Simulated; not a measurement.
# SiHO (quartet): correlated methods under varied settings at angle O2–Si1–H3 = 119.7°

Aim: run SiHO (quartet) at one geometry under a spread of methods and options, and see what each costs and gives.

Method: the settings change from run to run; program: unnamed code, Gaussian basis.

25 further runs of the same task are left out: 10 for a known fault of the program, 1 for a mislabelled method, 10 that didn't finish, 4 set aside as unsound or not needed.

## 1. The system

The geometry derives from a PBE0/def2-TZVP stationary point (not a proven minimum). One angle is set to the value named; bond lengths are kept.

3 atoms, charge 0, spin multiplicity 4.

Atoms are counted from 1 here; the program's logs count them from 0.

Bond lengths: Si1–O2 1.728 Å, Si1–H3 1.496 Å. Angles: O2–Si1–H3 119.7°.

Geometry (Å):

```tsv
atom	x (Å)	y (Å)	z (Å)
Si1	0.0000	-0.0711	0.5931
O2	0.0000	0.0510	-1.1309
H3	0.0000	1.1729	1.4244
```

## 2. NEVPT4(SD)(7,6)/6-31G

File in.yaml:

```yaml
crystal:
  periodic: [false, false, false]
  atoms:
    - {symbol: Si, position_ang: [0.000000, -0.071140, 0.593130]}
    - {symbol: O, position_ang: [0.000000, 0.050992, -1.130921]}
    - {symbol: H, position_ang: [0.000000, 1.172855, 1.424406]}
basis:
  gaussian: {orbitals: 6-31G}
magnetization: {spin_polarized: false, initial_magnetization: 3}
hamiltonian: {pseudopotentials: {relativity: none}}
correlation: {method: fic_nevpt4_sd, electrons: valence, active_space: {window: {electrons: 7, orbitals: 6}}}
```

The run is started by

```sh
> dft run in.yaml --threads 1 --pin off --events-out ev --progress --plain --max-ram 2393MiB
```

Log:

```text
Functional definition: HF
  name "HF"
  cite "Fock, Z. Phys. 61, 126 (1930) doi:10.1007/BF01340294"
  parent pbe
  exchange = exact_x
  correlation = 0
247 factors; integrals over basis functions are off by at most 2.0e-4 eV
mean field evaluation 1: about -9907.9880 eV, gradient 1.5e1 eV
mean field evaluation 2: about -9907.9916 eV, gradient 1.5e1 eV
mean field evaluation 4: about -9909.7731 eV, gradient 2.6e0 eV
mean field evaluation 8: about -9909.9270 eV, gradient 3.6e-1 eV
mean field evaluation 16: about -9909.9375 eV, gradient 2.3e-6 eV
mean field evaluation 32: about -9910.0038 eV, gradient 7.4e-7 eV
mean field evaluation 64: about -9909.9375 eV, gradient 2.4e-6 eV
mean field -9910.00381005 eV, -364.1859227776 hartree, gradient 2.1e-6 eV, S^2 3.750000; 7 other end points of the search recorded, 0 dependent functions left out
reference -9910.00381005 eV, -364.1859227776 hartree; 13, 10 occupied and 11, 14 virtual orbitals, 247 factors
state -9910.65391708 eV, -364.2098137702 hartree
state -9910.65391708 eV, -364.2098137702 hartree; corrected -9913.63753023 eV, -364.3194595312 hartree
state -9910.48065899 eV, -364.2034466528 hartree
state -9910.48065899 eV, -364.2034466528 hartree; corrected -9913.62115155 eV, -364.3188576259 hartree
state -9910.65391708 eV, -364.2098137702 hartree; corrected -9913.63753023 eV, -364.3194595312 hartree
1 active orbitals were swapped for others, from the solution at -9910.48065285 eV, -364.2034464271 hartree to that at -9910.65389889 eV, -364.2098131017 hartree; typed "places" are swapped only where nearly empty or full, and so, without "given_window_search", are "orbital_numbers", "shells" and a window whose orbitals a file names under [Active]
Total energy: -9913.63753023 eV, -364.3194595312 hartree
```

Wall time 1.4 s (1 thread of Arm Neoverse V2, shared host).

From the report: 44 determinants; active occupations 2.00, 1.97, 1.00, 1.00, 1.00, 0.03.

## 3. NEVPT4(SD)(3,4)/cc-pVDZ

File in.yaml:

```yaml
crystal:
  periodic: [false, false, false]
  atoms:
    - {symbol: Si, position_ang: [0.000000, -0.071140, 0.593130]}
    - {symbol: O, position_ang: [0.000000, 0.050992, -1.130921]}
    - {symbol: H, position_ang: [0.000000, 1.172855, 1.424406]}
basis:
  gaussian: {orbitals: cc-pVDZ}
magnetization: {spin_polarized: false, initial_magnetization: 3}
correlation: {method: fic_nevpt4_sd, electrons: valence, active_space: {window: {electrons: 3, orbitals: 4}}}
accuracy: high
```

The command is unchanged.

Log (excerpt; [...] marks lines left out):

```text
Functional definition: HF
  name "HF"
  cite "Fock, Z. Phys. 61, 126 (1930) doi:10.1007/BF01340294"
  parent pbe
[...]
718 factors; integrals over basis functions are off by at most 3.9e-9 eV
[...]
mean field -9911.96496733 eV, -364.2579939783 hartree, gradient 6.7e-8 eV, S^2 3.750000; 8 other end points of the search recorded, 0 dependent functions left out
reference -9911.96496733 eV, -364.2579939783 hartree; 13, 10 occupied and 24, 27 virtual orbitals, 718 factors
state -9911.96496733 eV, -364.2579939783 hartree
state -9911.96496733 eV, -364.2579939783 hartree; corrected -9918.31464157 eV, -364.4913402026 hartree
WARN: 1 active orbitals are nearly empty or full. The corrections depend on them more than the energy does, and are more stable in an active space without them
Total energy: -9918.31464157 eV, -364.4913402026 hartree
```

It took 2.7 s on 1 thread of Arm Neoverse V2, shared host.

From the report: 2 determinants; active occupations 1.00, 1.00, 1.00, 0.00. The report marks this result as in doubt.

## 4. BCCD on UHF/cc-pVDZ

File in.yaml:

```yaml
crystal:
  periodic: [false, false, false]
  atoms:
    - {symbol: Si, position_ang: [0.000000, -0.071140, 0.593130]}
    - {symbol: O, position_ang: [0.000000, 0.050992, -1.130921]}
    - {symbol: H, position_ang: [0.000000, 1.172855, 1.424406]}
basis:
  gaussian: {orbitals: cc-pVDZ}
magnetization: {spin_polarized: true, initial_magnetization: 3}
correlation: {method: bccd, electrons: all}
```

Same command.

Log (excerpt; [...] marks lines left out):

```text
Functional definition: HF
  name "HF"
  cite "Fock, Z. Phys. 61, 126 (1930) doi:10.1007/BF01340294"
  parent pbe
[...]
357 factors; integrals over basis functions are off by at most 1.1e-3 eV
[...]
mean field -9912.12544851 eV, -364.2638915530 hartree, gradient 1.1e-6 eV, S^2 3.761382; 7 other end points of the search recorded, 0 dependent functions left out
determinant -9912.12544851 eV, -364.2638915530 hartree, with singles and doubles -9918.50639658 eV, -364.4983870692 hartree
determinant -9912.05249169 eV, -364.2612104393 hartree, with singles and doubles -9918.41544709 eV, -364.4950447371 hartree
determinant -9912.12544851 eV, -364.2638915530 hartree, with singles and doubles -9918.50818841 eV, -364.4984529178 hartree
determinant -9912.05249169 eV, -364.2612104393 hartree, with singles and doubles -9918.41692127 eV, -364.4950989121 hartree
reference -9912.12544851 eV, -364.2638915530 hartree; 13, 10 occupied and 24, 27 virtual orbitals, 357 factors
second order -5.65959578 eV of doubles, -0.00000000 eV of singles
cycle   1  -6.36757561 eV  change    1.5e-2 eV  update   9.6e-3
[...]
cycle   8  -6.36701864 eV  change    4.3e-6 eV  update   1.6e-5
Total energy: -9918.49246715 eV, -364.4978751722 hartree
```

It took 5 s on 1 thread of Arm Neoverse V2, shared host.

From the report: ⟨S²⟩ of the determinant 3.761 (pure quartet: 3.75); correlation -6.3670 eV; largest double amplitude 0.03.

## 5. CCSD on ROHF/6-31G*

File in.yaml:

```yaml
crystal:
  periodic: [false, false, false]
  atoms:
    - {symbol: Si, position_ang: [0.000000, -0.071140, 0.593130]}
    - {symbol: O, position_ang: [0.000000, 0.050992, -1.130921]}
    - {symbol: H, position_ang: [0.000000, 1.172855, 1.424406]}
basis:
  gaussian: {orbitals: "6-31G*"}
magnetization: {spin_polarized: false, initial_magnetization: 3}
correlation: {method: ccsd, electrons: all}
output: {forces: true}
```

Same command.

Log (excerpt; [...] marks lines left out):

```text
Functional definition: HF
  name "HF"
  cite "Fock, Z. Phys. 61, 126 (1930) doi:10.1007/BF01340294"
  parent pbe
[...]
324 factors; integrals over basis functions are off by at most 8.0e-4 eV
[...]
mean field -9911.43305589 eV, -364.2384465932 hartree, gradient 2.0e-6 eV, S^2 3.750000; 10 other end points of the search recorded, 0 dependent functions left out
[...]
determinant -9911.43305589 eV, -364.2384465932 hartree, with singles and doubles -9917.65804915 eV, -364.4672108764 hartree
determinant -9911.35420124 eV, -364.2355487383 hartree, with singles and doubles -9917.55602740 eV, -364.4634616461 hartree
determinant -9909.19515875 eV, -364.1562053903 hartree, with singles and doubles -9915.64677388 eV, -364.3932978733 hartree
determinant -9911.43305589 eV, -364.2384465932 hartree, with singles and doubles -9917.65984853 eV, -364.4672770022 hartree
determinant -9911.35420124 eV, -364.2355487383 hartree, with singles and doubles -9917.55728716 eV, -364.4635079412 hartree
reference -9911.43305589 eV, -364.2384465932 hartree; 13, 10 occupied and 23, 26 virtual orbitals, 324 factors
second order -5.45094525 eV of doubles, -0.10260309 eV of singles
cycle   1  -6.22679482 eV  change   -2.2e-6 eV  update   3.6e-6
[...]
cycle   8  -6.22679274 eV  change   -2.7e-8 eV  update   2.5e-8
[...]
Total energy: -9917.65984863 eV, -364.4672770058 hartree
Atom 0 at     0.000000    -0.071140     0.593130 Å, force     0.000000    -0.262841     0.563831 eV/Å
Atom 1 at     0.000000     0.050992    -1.130921 Å, force    -0.000000     0.135672    -0.510944 eV/Å
Atom 2 at     0.000000     1.172855     1.424406 Å, force     0.000000     0.127169    -0.052887 eV/Å
Dipole moment:    -0.000000    -0.001008     0.297891 e Å
```

It took 7 s on 1 thread of Arm Neoverse V2, shared host.

From the report: correlation -6.2268 eV; T1 0.018; largest double amplitude 0.03.

## 6. CCSD on ROHF/aug-cc-pVDZ

in.yaml: that of step 5 with these lines changed.

```diff
@@ -7,5 +7,5 @@
 basis:
-  gaussian: {orbitals: "6-31G*"}
+  gaussian: {orbitals: aug-cc-pVDZ}
 magnetization: {spin_polarized: false, initial_magnetization: 3}
-correlation: {method: ccsd, electrons: all}
+correlation: {method: ccsd, electrons: outside_noble_gas, diis_vectors: 4}
 output: {forces: true}
```

Same command.

Log (excerpt; [...] marks lines left out):

```text
Functional definition: HF
  name "HF"
  cite "Fock, Z. Phys. 61, 126 (1930) doi:10.1007/BF01340294"
  parent pbe
[...]
582 factors; integrals over basis functions are off by at most 7.4e-4 eV
[...]
mean field -9912.28211816 eV, -364.2696490561 hartree, gradient 2.0e-6 eV, S^2 3.750000; 11 other end points of the search recorded, 0 dependent functions left out
[...]
determinant -9912.28211816 eV, -364.2696490561 hartree, with singles and doubles -9919.01420578 eV, -364.5170487132 hartree
determinant -9912.23884251 eV, -364.2680587053 hartree, with singles and doubles -9918.95490690 eV, -364.5148695196 hartree
determinant -9910.12257421 eV, -364.1902872798 hartree, with singles and doubles -9917.12603257 eV, -364.4476596274 hartree
determinant -9908.91406506 eV, -364.1458753878 hartree, with singles and doubles -9916.04062204 eV, -364.4077715260 hartree
[...]
determinant -9912.23884251 eV, -364.2680587053 hartree, with singles and doubles -9918.97196955 eV, -364.5154965602 hartree
6 core orbitals not correlated: weight in the atoms' cores, before any rotation towards them, 1.000 or more for the frozen orbitals, at most 0.000 for the correlated occupied ones
reference -9912.28211816 eV, -364.2696490561 hartree; 7, 4 occupied and 46, 49 virtual orbitals, 582 factors
second order -5.88341834 eV of doubles, -0.10923406 eV of singles
cycle   1  -6.75004263 eV  change    2.5e-7 eV  update   2.3e-6
[...]
cycle   9  -6.75004205 eV  change   -9.2e-9 eV  update   1.9e-8
[...]
the multipliers restart with 30 DIIS vectors
[...]
Total energy: -9919.03216021 eV, -364.5177085263 hartree
Atom 0 at     0.000000    -0.071140     0.593130 Å, force     0.000000    -0.386620     1.349538 eV/Å
Atom 1 at     0.000000     0.050992    -1.130921 Å, force    -0.000000     0.209546    -1.305639 eV/Å
Atom 2 at     0.000000     1.172855     1.424406 Å, force    -0.000000     0.177074    -0.043899 eV/Å
Dipole moment:    -0.000000     0.005871     0.230661 e Å
```

Wall time 40 s (1 thread of Arm Neoverse V2, shared host); peak memory 0.29 GiB.

From the report: correlation -6.7500 eV; T1 0.027; largest double amplitude 0.03.

## 7. All runs side by side

 † marks a result that the program doubts.

```tsv
level	correlated	functions	energy (eV)	time
NEVPT4(SD)(7,6)/6-31G	valence	24	-9913.6375	1.4 s
NEVPT4(SD)(3,4)/cc-pVDZ †	valence	37	-9918.3146	2.7 s
BCCD on UHF/cc-pVDZ	all	37	-9918.4925	5 s
CCSD on ROHF/6-31G*	all	36	-9917.6598	7 s
CCSD on ROHF/aug-cc-pVDZ	outside noble gas	59	-9919.0322	40 s
```

## 8. Results

| quantity | value |
| --- | --- |
| runs | 5 |
| quickest | NEVPT4(SD)(7,6)/6-31G, 1.4 s |
| slowest | CCSD on ROHF/aug-cc-pVDZ, 40 s |

Total energies in different bases, with other cores or another treatment of relativity can't be set against each other. CCSD on ROHF/aug-cc-pVDZ took 28 times as long as NEVPT4(SD)(7,6)/6-31G; the jobs differ in more than the method.
